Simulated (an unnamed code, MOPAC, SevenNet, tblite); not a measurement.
Spinel ZnGa₂O₄, lattice parameter a

Reference value: 8.336 Å (measured, temperature not stated, not corrected to a static lattice; as tabulated in Errandonea et al. (2009), arXiv:1005.0264).

| level (code) | value (Å) | difference (%) |
|---|---|---|
| AM1 semi-empirical Hartree-Fock (MOPAC) | 8.857 | +6.25 |
| GFN2-xTB (tblite) | 8.192 | -1.73 |
| SevenNet-0 | 8.459 | +1.48 |
| LDA (unnamed code) | 8.247 | -1.07 |
| PBE (unnamed code) | 8.448 | +1.34 |
| PBEsol (unnamed code) | 8.339 | +0.04 |
| PBE-D3(BJ) (unnamed code) | 8.396 | +0.72 |
| PBE-D4 (unnamed code) | 8.378 | +0.50 |
| rVV10 (unnamed code) | 8.477 | +1.69 |
| r²SCAN (unnamed code) | 8.328 | -0.10 |
| HSE06 (unnamed code) | 8.336 | 0.00 |
| PBE0 (unnamed code) | 8.334 | -0.02 |

The reference's temperature isn't stated, so close values are not ranked against it. Off by more than 1.25 %, or 1.75 % on the side where a correction would as a rule narrow the miss (bounds picked here): AM1 semi-empirical Hartree-Fock (MOPAC) (+6.25 %), rVV10 (+1.69 %), SevenNet-0 (+1.48 %), PBE (+1.34 %).

The reference isn't brought to a static lattice, while the calculations are for one, so the differences are not the levels' errors alone. A static lattice is as a rule a little smaller than the measured one.  AM1 semi-empirical Hartree-Fock (MOPAC), GFN2-xTB: the method was fitted mainly to molecules. AM1 semi-empirical Hartree-Fock (MOPAC), GFN2-xTB: the run uses a supercell at the zone centre in place of a k mesh. Cutoffs and k meshes differ between the levels. The unnamed code's density-functional and Hartree–Fock values are scalar-relativistic unless marked +SOC, with PAW data made under PBE.

Machine-learned potentials (SevenNet-0) are trained on DFT data: a solid inside that data is no test of them.

Differences are worked out from the printed values.

The unnamed code is a program for electronic structure.
